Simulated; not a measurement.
**AlN (triplet): from Hartree-Fock to the top rungs at distance Al1–N2 = 1.406 Å, cc-pVDZ**

How much of the correlation energy of AlN (triplet) does each wave-function method recover here?

The runs use an electronic-structure code, Gaussian basis; cc-pVDZ, core rule «outside noble gas», up to 6 orbitals frozen.

Plan: UHF; CCSD(T) on ROHF; CCSD(T) on UHF; BCCD(T) on ROHF; CISD; CCSDT(Q) on ROHF; CCSDT(Q) on UHF; CCSDTQ on ROHF; CCSDTQ on UHF; CASSCF and MRCISD+Q, 4 electrons in 4 orbitals; CASSCF and NEVPT2, 4 electrons in 4 orbitals; CASSCF and MRCISD+Q, 8 electrons in 8 orbitals; CASSCF and MRCISD+Q(relaxed), 8 electrons in 8 orbitals; CASSCF and NEVPT2, 8 electrons in 8 orbitals; Full CI.

1 further run of the same task is left out (for a known fault of the program).

### Step 1. The geometry

The geometry derives from a PBE0/def2-TZVP stationary point (not a proven minimum). One bond is set to the value named and the two fragments are kept rigid.

2 atoms, charge 0, spin multiplicity 3.

Atoms are counted from 1 here; the program's logs count them from 0.

Bond lengths: Al1–N2 1.406 Å.

As a file:

```xyz
2
AlN
Al    0.0000    0.0000    0.0000
N     0.0000    0.0000    1.4060
```

In the tables R marks a restricted open-shell determinant and U an unrestricted one; 'pair' is the active space of 4 electrons in 4 orbitals; 'valence' is the active space of 8 electrons in 8 orbitals; energies count from the table's Hartree-Fock row.

### Step 2. UHF

Contents of in.yaml:

```yaml
crystal:
  periodic: [false, false, false]
  atoms:
    - {symbol: Al, position_ang: [0.000000, 0.000000, 0.000000]}
    - {symbol: N, position_ang: [0.000000, 0.000000, 1.406000]}
basis:
  gaussian: {orbitals: cc-pVDZ}
magnetization: {spin_polarized: true, initial_magnetization: 2}
hamiltonian: {xc: hf}
output: {orbitals: {seedname: orbitals}}
```

The run is started by

```sh
$ dft run in.yaml --threads 1 --pin off --events-out ev --progress --plain --max-ram 8192MiB --backend cpu
```

The program printed:

```text
Functional definition: HF
  name "HF"
  cite "Fock, Z. Phys. 61, 126 (1930) doi:10.1007/BF01340294"
  parent pbe
  exchange = exact_x
  correlation = 0
318 factors; integrals over basis functions are off by at most 4.9e-4 eV
mean field evaluation 1: about -8055.3314 eV, gradient 2.2e1 eV
mean field evaluation 2: about -8055.3361 eV, gradient 2.2e1 eV
mean field evaluation 4: about -8058.0554 eV, gradient 1.8e0 eV
mean field evaluation 8: about -8058.2640 eV, gradient 6.8e-1 eV
mean field evaluation 16: about -8058.3377 eV, gradient 3.9e-1 eV
mean field evaluation 32: about -8058.3412 eV, gradient 1.2e-5 eV
mean field evaluation 64: about -8058.1925 eV, gradient 2.8e0 eV
mean field evaluation 96: about -8058.3349 eV, gradient 1.8e-1 eV
mean field evaluation 128: about -8058.3371 eV, gradient 2.8e-3 eV
mean field evaluation 160: about -8058.3373 eV, gradient 3.2e-2 eV
mean field evaluation 192: about -8058.2598 eV, gradient 6.8e-1 eV
mean field -8058.34115387 eV, -296.1385752648 hartree, gradient 1.2e-5 eV, S^2 2.085603; 7 other end points of the search recorded, 0 dependent functions left out
reference -8058.34115387 eV, -296.1385752648 hartree; 11, 9 occupied and 21, 23 virtual orbitals, 318 factors
Total energy: -8058.34115387 eV, -296.1385752648 hartree
```

It took 0.67 s on 1 thread of AMD EPYC 7R13, shared host.

From the report: ⟨S²⟩ of the determinant 2.086 (pure triplet: 2.00).

### Step 3. CCSD(T) on ROHF

Contents of in.yaml:

```yaml
crystal:
  periodic: [false, false, false]
  atoms:
    - {symbol: Al, position_ang: [0.000000, 0.000000, 0.000000]}
    - {symbol: N, position_ang: [0.000000, 0.000000, 1.406000]}
basis:
  gaussian: {orbitals: cc-pVDZ}
magnetization: {spin_polarized: false, initial_magnetization: 2}
correlation: {method: ccsd_t, electrons: outside_noble_gas}
output: {forces: true}
```

The command is unchanged.

The program printed, cut to the lines that bear on the results:

```text
Functional definition: HF
  name "HF"
  cite "Fock, Z. Phys. 61, 126 (1930) doi:10.1007/BF01340294"
  parent pbe
[...]
318 factors; integrals over basis functions are off by at most 4.9e-4 eV
[...]
mean field -8058.14410620 eV, -296.1313338967 hartree, gradient 2.8e-6 eV, S^2 2.000000; 17 other end points of the search recorded, 0 dependent functions left out
[...]
determinant -8058.14410620 eV, -296.1313338967 hartree, with singles and doubles -8063.31433202 eV, -296.3213361908 hartree
determinant -8057.83463701 eV, -296.1199611136 hartree, with singles and doubles -8062.88792772 eV, -296.3056661220 hartree
determinant -8057.39379252 eV, -296.1037603774 hartree, with singles and doubles -8061.94254359 eV, -296.2709238958 hartree
determinant -8055.07295000 eV, -296.0184709881 hartree, with singles and doubles -8060.76296588 eV, -296.2275752148 hartree
[...]
determinant -8057.83463701 eV, -296.1199611136 hartree, with singles and doubles -8062.89483717 eV, -296.3059200395 hartree
[...]
6 core orbitals not correlated: weight in the atoms' cores, before any rotation towards them, 0.999 or more for the frozen orbitals, at most 0.001 for the correlated occupied ones
reference -8058.14410620 eV, -296.1313338967 hartree; 5, 3 occupied and 21, 23 virtual orbitals, 318 factors
second order -4.00980716 eV of doubles, -0.11248468 eV of singles
cycle   1  -5.17281184 eV  change   -3.8e-6 eV  update   3.2e-6
[...]
cycle   5  -5.17281591 eV  change   -1.3e-7 eV  update   2.2e-7
perturbative correction -0.16253470 eV, -0.0059730400 hartree
[...]
Total energy: -8063.47945681 eV, -296.3274044152 hartree
Atom 0 at     0.000000     0.000000     0.000000 Å, force     0.000000    -0.000000   -24.105131 eV/Å
Atom 1 at     0.000000     0.000000     1.406000 Å, force    -0.000000    -0.000000    24.105131 eV/Å
Dipole moment:     0.000000    -0.000000    -0.319048 e Å
```

Wall time 5 s (1 thread of AMD EPYC 7R13, shared host).

From the report: correlation -5.3354 eV; T1 0.099; largest double amplitude 0.09.

### Step 4. CCSD(T) on UHF

in.yaml, as its differences from that of step 3:

```diff
@@ -7,3 +7,3 @@
   gaussian: {orbitals: cc-pVDZ}
-magnetization: {spin_polarized: false, initial_magnetization: 2}
+magnetization: {spin_polarized: true, initial_magnetization: 2}
 correlation: {method: ccsd_t, electrons: outside_noble_gas}
```

Same command.

The program printed, cut to the lines that bear on the results:

```text
Functional definition: HF
  name "HF"
  cite "Fock, Z. Phys. 61, 126 (1930) doi:10.1007/BF01340294"
  parent pbe
[...]
318 factors; integrals over basis functions are off by at most 4.9e-4 eV
[...]
mean field -8058.34115387 eV, -296.1385752648 hartree, gradient 2.0e-6 eV, S^2 2.085595; 19 other end points of the search recorded, 0 dependent functions left out
determinant -8058.34115387 eV, -296.1385752648 hartree, with singles and doubles -8063.29780066 eV, -296.3207286748 hartree
determinant -8058.33711843 eV, -296.1384269652 hartree, with singles and doubles -8063.31520674 eV, -296.3213683364 hartree
determinant -8057.94510182 eV, -296.1240206205 hartree, with singles and doubles -8062.88995631 eV, -296.3057406712 hartree
determinant -8057.50342917 eV, -296.1077894499 hartree, with singles and doubles -8061.94530253 eV, -296.2710252854 hartree
[...]
determinant -8057.94510182 eV, -296.1240206205 hartree, with singles and doubles -8062.89693754 eV, -296.3059972268 hartree
[...]
6 core orbitals not correlated: weight in the atoms' cores, before any rotation towards them, 0.999 or more for the frozen orbitals, at most 0.001 for the correlated occupied ones
reference -8058.33711843 eV, -296.1384269652 hartree; 5, 3 occupied and 21, 23 virtual orbitals, 318 factors
second order -3.99365901 eV of doubles, -0.00000000 eV of singles
cycle   1  -4.98366496 eV  change   -4.2e-6 eV  update   4.4e-6
[...]
cycle   4  -4.98367096 eV  change   -9.8e-8 eV  update   6.5e-7
perturbative correction -0.15897099 eV, -0.0058420762 hartree
[...]
Total energy: -8063.47976038 eV, -296.3274155710 hartree
Atom 0 at     0.000000     0.000000     0.000000 Å, force     0.000000     0.000000   -24.099661 eV/Å
Atom 1 at     0.000000     0.000000     1.406000 Å, force    -0.000000    -0.000000    24.099661 eV/Å
Dipole moment:    -0.000000    -0.000000    -0.322620 e Å
```

Wall time 3.6 s (1 thread of AMD EPYC 7R13, shared host).

From the report: ⟨S²⟩ of the determinant 2.028 (pure triplet: 2.00); correlation -5.1426 eV; T1 0.083; largest double amplitude 0.09.

### Step 5. BCCD(T) on ROHF

Contents of in.yaml:

```yaml
crystal:
  periodic: [false, false, false]
  atoms:
    - {symbol: Al, position_ang: [0.000000, 0.000000, 0.000000]}
    - {symbol: N, position_ang: [0.000000, 0.000000, 1.406000]}
basis:
  gaussian: {orbitals: cc-pVDZ}
magnetization: {spin_polarized: false, initial_magnetization: 2}
correlation: {method: bccd_t, electrons: outside_noble_gas}
```

The command is unchanged.

The program printed, cut to the lines that bear on the results:

```text
Functional definition: HF
  name "HF"
  cite "Fock, Z. Phys. 61, 126 (1930) doi:10.1007/BF01340294"
  parent pbe
[...]
318 factors; integrals over basis functions are off by at most 4.9e-4 eV
[...]
mean field -8058.14410620 eV, -296.1313338967 hartree, gradient 2.8e-6 eV, S^2 2.000000; 17 other end points of the search recorded, 0 dependent functions left out
[...]
determinant -8058.14410620 eV, -296.1313338967 hartree, with singles and doubles -8063.31433202 eV, -296.3213361908 hartree
determinant -8057.83463701 eV, -296.1199611136 hartree, with singles and doubles -8062.88792772 eV, -296.3056661220 hartree
determinant -8057.39379252 eV, -296.1037603774 hartree, with singles and doubles -8061.94254359 eV, -296.2709238958 hartree
determinant -8055.07295000 eV, -296.0184709881 hartree, with singles and doubles -8060.76296588 eV, -296.2275752148 hartree
determinant -8053.19869964 eV, -295.9495935577 hartree, with singles and doubles -8059.08595588 eV, -296.1659462339 hartree
determinant -8052.80004036 eV, -295.9349430992 hartree, with singles and doubles -8058.81817139 eV, -296.1561053353 hartree
determinant -8058.14410620 eV, -296.1313338967 hartree, with singles and doubles -8063.31691422 eV, -296.3214310850 hartree
determinant -8057.83463701 eV, -296.1199611136 hartree, with singles and doubles -8062.89483717 eV, -296.3059200395 hartree
[...]
6 core orbitals not correlated: weight in the atoms' cores, before any rotation towards them, 0.999 or more for the frozen orbitals, at most 0.001 for the correlated occupied ones
reference -8058.14410620 eV, -296.1313338967 hartree; 5, 3 occupied and 21, 23 virtual orbitals, 318 factors
second order -4.00980716 eV of doubles, -0.11248468 eV of singles
cycle   1  -5.14926133 eV  change    2.4e-2 eV  update   7.3e-2
[...]
cycle  13  -5.12257229 eV  change   -8.8e-7 eV  update   5.6e-6
perturbative correction -0.22081633 eV, -0.0081148506 hartree
Total energy: -8063.48749483 eV, -296.3276998067 hartree
```

It took 4.5 s on 1 thread of AMD EPYC 7R13, shared host.

From the report: correlation -5.3434 eV; largest double amplitude 0.08.

### Step 6. CISD

in.yaml, as its differences from that of step 5:

```diff
@@ -8,2 +8,2 @@
 magnetization: {spin_polarized: false, initial_magnetization: 2}
-correlation: {method: bccd_t, electrons: outside_noble_gas}
+correlation: {active_space: {ras: {orbitals: [3, 2, 21], electrons: 8, max_holes: 2, max_particles: 2}, fixed_orbitals: true}}
```

The command is unchanged.

The program printed, cut to the lines that bear on the results:

```text
Functional definition: HF
  name "HF"
  cite "Fock, Z. Phys. 61, 126 (1930) doi:10.1007/BF01340294"
  parent pbe
[...]
318 factors; integrals over basis functions are off by at most 4.9e-4 eV
[...]
mean field -8058.14410620 eV, -296.1313338967 hartree, gradient 2.8e-6 eV, S^2 2.000000; 16 other end points of the search recorded, 0 dependent functions left out
reference -8058.14410620 eV, -296.1313338967 hartree; 11, 9 occupied and 21, 23 virtual orbitals, 318 factors
state -8062.91358218 eV, -296.3066089060 hartree
Total energy: -8062.91358218 eV, -296.3066089060 hartree
```

Run time: 1.5 s. Hardware: 1 thread of AMD EPYC 7R13, shared host.

From the report: 9,568 determinants.

### Step 7. CCSDT(Q) on ROHF

in.yaml, as its differences from that of step 6:

```diff
@@ -8,2 +8,2 @@
 magnetization: {spin_polarized: false, initial_magnetization: 2}
-correlation: {active_space: {ras: {orbitals: [3, 2, 21], electrons: 8, max_holes: 2, max_particles: 2}, fixed_orbitals: true}}
+correlation: {method: ccsdt_q, electrons: outside_noble_gas}
```

The command is unchanged.

The program printed, cut to the lines that bear on the results:

```text
Functional definition: HF
  name "HF"
  cite "Fock, Z. Phys. 61, 126 (1930) doi:10.1007/BF01340294"
  parent pbe
[...]
574 factors; integrals over basis functions are off by at most 1.4e-7 eV
[...]
mean field -8058.14428089 eV, -296.1313403164 hartree, gradient 3.1e-6 eV, S^2 2.000000; 17 other end points of the search recorded, 0 dependent functions left out
[...]
determinant -8058.14428089 eV, -296.1313403164 hartree, with singles and doubles -8063.31452407 eV, -296.3213432486 hartree
determinant -8057.83481518 eV, -296.1199676614 hartree, with singles and doubles -8062.88810994 eV, -296.3056728184 hartree
determinant -8057.39397743 eV, -296.1037671728 hartree, with singles and doubles -8061.94274665 eV, -296.2709313584 hartree
determinant -8055.07312985 eV, -296.0184775973 hartree, with singles and doubles -8060.76315533 eV, -296.2275821770 hartree
determinant -8053.19888570 eV, -295.9496003953 hartree, with singles and doubles -8059.08615535 eV, -296.1659535644 hartree
determinant -8052.80023381 eV, -295.9349502085 hartree, with singles and doubles -8058.81836930 eV, -296.1561126085 hartree
determinant -8058.14428089 eV, -296.1313403164 hartree, with singles and doubles -8063.31710617 eV, -296.3214381392 hartree
determinant -8057.83481518 eV, -296.1199676614 hartree, with singles and doubles -8062.89501953 eV, -296.3059267410 hartree
[...]
6 core orbitals not correlated: weight in the atoms' cores, before any rotation towards them, 0.999 or more for the frozen orbitals, at most 0.001 for the correlated occupied ones
reference -8058.14428089 eV, -296.1313403164 hartree; 5, 3 occupied and 21, 23 virtual orbitals, 574 factors
second order -4.00982999 eV of doubles, -0.11248493 eV of singles
cycle   1  -4.63165457 eV  change   -5.1e-1 eV  update   1.1e-1
[...]
cycle  21  -5.38403619 eV  change   -6.5e-7 eV  update   3.0e-7
perturbative correction -0.02471787 eV, -0.0009083649 hartree
Total energy: -8063.55303495 eV, -296.3301083619 hartree
```

Wall time 11 s (1 thread of AMD EPYC 7R13, shared host).

From the report: correlation -5.4088 eV; T1 0.105; largest double amplitude 0.11.

### Step 8. CCSDT(Q) on UHF

in.yaml, as its differences from that of step 7:

```diff
@@ -7,3 +7,3 @@
   gaussian: {orbitals: cc-pVDZ}
-magnetization: {spin_polarized: false, initial_magnetization: 2}
+magnetization: {spin_polarized: true, initial_magnetization: 2}
 correlation: {method: ccsdt_q, electrons: outside_noble_gas}
```

The command is unchanged.

The program printed, cut to the lines that bear on the results:

```text
Functional definition: HF
  name "HF"
  cite "Fock, Z. Phys. 61, 126 (1930) doi:10.1007/BF01340294"
  parent pbe
[...]
574 factors; integrals over basis functions are off by at most 1.4e-7 eV
[...]
mean field -8058.34132980 eV, -296.1385817302 hartree, gradient 2.0e-6 eV, S^2 2.085599; 19 other end points of the search recorded, 0 dependent functions left out
determinant -8058.34132980 eV, -296.1385817302 hartree, with singles and doubles -8063.29798900 eV, -296.3207355960 hartree
determinant -8058.33729385 eV, -296.1384334118 hartree, with singles and doubles -8063.31539744 eV, -296.3213753445 hartree
determinant -8057.94528082 eV, -296.1240271985 hartree, with singles and doubles -8062.89013935 eV, -296.3057473980 hartree
determinant -8057.50361493 eV, -296.1077962765 hartree, with singles and doubles -8061.94550600 eV, -296.2710327624 hartree
determinant -8055.11236822 eV, -296.0199195809 hartree, with singles and doubles -8059.21582099 eV, -296.1707186887 hartree
determinant -8058.34132980 eV, -296.1385817302 hartree, with singles and doubles -8063.31718799 eV, -296.3214411461 hartree
determinant -8058.33729385 eV, -296.1384334118 hartree, with singles and doubles -8063.32097092 eV, -296.3215801662 hartree
determinant -8057.94528082 eV, -296.1240271985 hartree, with singles and doubles -8062.89712025 eV, -296.3060039413 hartree
[...]
6 core orbitals not correlated: weight in the atoms' cores, before any rotation towards them, 0.999 or more for the frozen orbitals, at most 0.001 for the correlated occupied ones
reference -8058.33729385 eV, -296.1384334118 hartree; 5, 3 occupied and 21, 23 virtual orbitals, 574 factors
second order -3.99368164 eV of doubles, -0.00000000 eV of singles
cycle   1  -4.48759514 eV  change   -4.9e-1 eV  update   9.9e-2
[...]
cycle  22  -5.19180748 eV  change   -3.9e-7 eV  update   1.5e-7
perturbative correction -0.02405809 eV, -0.0008841184 hartree
Total energy: -8063.55315942 eV, -296.3301129361 hartree
```

Run time: 8 s. Hardware: 1 thread of AMD EPYC 7R13, shared host.

From the report: ⟨S²⟩ of the determinant 2.028 (pure triplet: 2.00); correlation -5.2159 eV; T1 0.089; largest double amplitude 0.11.

### Step 9. CCSDTQ on ROHF

Contents of in.yaml:

```yaml
crystal:
  periodic: [false, false, false]
  atoms:
    - {symbol: Al, position_ang: [0.000000, 0.000000, 0.000000]}
    - {symbol: N, position_ang: [0.000000, 0.000000, 1.406000]}
basis:
  gaussian: {orbitals: cc-pVDZ}
magnetization: {spin_polarized: false, initial_magnetization: 2}
correlation: {method: ccsdtq, electrons: outside_noble_gas}
```

The run is started by

```sh
$ dft run in.yaml --threads 2 --pin off --events-out ev --progress --plain --max-ram 24576MiB --backend cuda --devices 0, --max-vram 18GiB
```

The program printed, cut to the lines that bear on the results:

```text
Functional definition: HF
  name "HF"
  cite "Fock, Z. Phys. 61, 126 (1930) doi:10.1007/BF01340294"
  parent pbe
[...]
574 factors; integrals over basis functions are off by at most 1.4e-7 eV
[...]
mean field -8058.14428089 eV, -296.1313403164 hartree, gradient 3.1e-6 eV, S^2 2.000000; 17 other end points of the search recorded, 0 dependent functions left out
[...]
determinant -8058.14428089 eV, -296.1313403164 hartree, with singles and doubles -8063.31452051 eV, -296.3213431180 hartree
determinant -8057.83481518 eV, -296.1199676614 hartree, with singles and doubles -8062.88810892 eV, -296.3056727810 hartree
determinant -8057.39397743 eV, -296.1037671728 hartree, with singles and doubles -8061.94274525 eV, -296.2709313069 hartree
determinant -8055.07312985 eV, -296.0184775973 hartree, with singles and doubles -8060.76315405 eV, -296.2275821299 hartree
determinant -8053.19888570 eV, -295.9496003953 hartree, with singles and doubles -8059.08614491 eV, -296.1659531806 hartree
determinant -8052.80023381 eV, -295.9349502085 hartree, with singles and doubles -8058.81836633 eV, -296.1561124992 hartree
determinant -8058.14428089 eV, -296.1313403164 hartree, with singles and doubles -8063.31710394 eV, -296.3214380572 hartree
determinant -8057.83481518 eV, -296.1199676614 hartree, with singles and doubles -8062.89501798 eV, -296.3059266844 hartree
[...]
6 core orbitals not correlated: weight in the atoms' cores, before any rotation towards them, 0.999 or more for the frozen orbitals, at most 0.001 for the correlated occupied ones
reference -8058.14428089 eV, -296.1313403164 hartree; 5, 3 occupied and 21, 23 virtual orbitals, 574 factors
second order -4.00982999 eV of doubles, -0.11248493 eV of singles
cycle   1  -4.63165563 eV  change   -5.1e-1 eV  update   1.1e-1
[...]
cycle  24  -5.40592529 eV  change   -1.3e-7 eV  update   8.0e-7
Total energy: -8063.55020618 eV, -296.3300044066 hartree
```

It took 32 s on 1 × H100 (card shared with other runs) with 2 threads of AMD EPYC 7R13, shared host; peak host memory 0.84 GiB.

From the report: correlation -5.4059 eV; T1 0.106; largest double amplitude 0.12.

### Step 10. CCSDTQ on UHF

in.yaml, as its differences from that of step 9:

```diff
@@ -7,3 +7,3 @@
   gaussian: {orbitals: cc-pVDZ}
-magnetization: {spin_polarized: false, initial_magnetization: 2}
+magnetization: {spin_polarized: true, initial_magnetization: 2}
 correlation: {method: ccsdtq, electrons: outside_noble_gas}
```

Same command.

The program printed, cut to the lines that bear on the results:

```text
Functional definition: HF
  name "HF"
  cite "Fock, Z. Phys. 61, 126 (1930) doi:10.1007/BF01340294"
  parent pbe
[...]
574 factors; integrals over basis functions are off by at most 1.4e-7 eV
[...]
mean field -8058.34132980 eV, -296.1385817302 hartree, gradient 2.1e-6 eV, S^2 2.085599; 19 other end points of the search recorded, 0 dependent functions left out
determinant -8058.34132980 eV, -296.1385817302 hartree, with singles and doubles -8063.29798758 eV, -296.3207355438 hartree
determinant -8058.33729385 eV, -296.1384334118 hartree, with singles and doubles -8063.31539514 eV, -296.3213752600 hartree
determinant -8057.94528082 eV, -296.1240271985 hartree, with singles and doubles -8062.89013804 eV, -296.3057473496 hartree
determinant -8057.50361493 eV, -296.1077962765 hartree, with singles and doubles -8061.94550484 eV, -296.2710327199 hartree
determinant -8055.11236822 eV, -296.0199195809 hartree, with singles and doubles -8059.21581852 eV, -296.1707185979 hartree
determinant -8058.34132980 eV, -296.1385817302 hartree, with singles and doubles -8063.31718583 eV, -296.3214410664 hartree
determinant -8058.33729385 eV, -296.1384334118 hartree, with singles and doubles -8063.32096913 eV, -296.3215801001 hartree
determinant -8057.94528082 eV, -296.1240271985 hartree, with singles and doubles -8062.89711884 eV, -296.3060038894 hartree
[...]
6 core orbitals not correlated: weight in the atoms' cores, before any rotation towards them, 0.999 or more for the frozen orbitals, at most 0.001 for the correlated occupied ones
reference -8058.33729385 eV, -296.1384334118 hartree; 5, 3 occupied and 21, 23 virtual orbitals, 574 factors
second order -3.99368165 eV of doubles, -0.00000000 eV of singles
cycle   1  -4.48759621 eV  change   -4.9e-1 eV  update   9.9e-2
[...]
cycle  29  -5.21379723 eV  change   -2.8e-7 eV  update   1.2e-7
Total energy: -8063.55109108 eV, -296.3300369258 hartree
```

It took 30 s on 1 × H100 (card shared with other runs) with 2 threads of AMD EPYC 7R13, shared host; peak host memory 0.85 GiB.

From the report: ⟨S²⟩ of the determinant 2.028 (pure triplet: 2.00); correlation -5.2138 eV; T1 0.090; largest double amplitude 0.11.

[end of part 1 of 2]
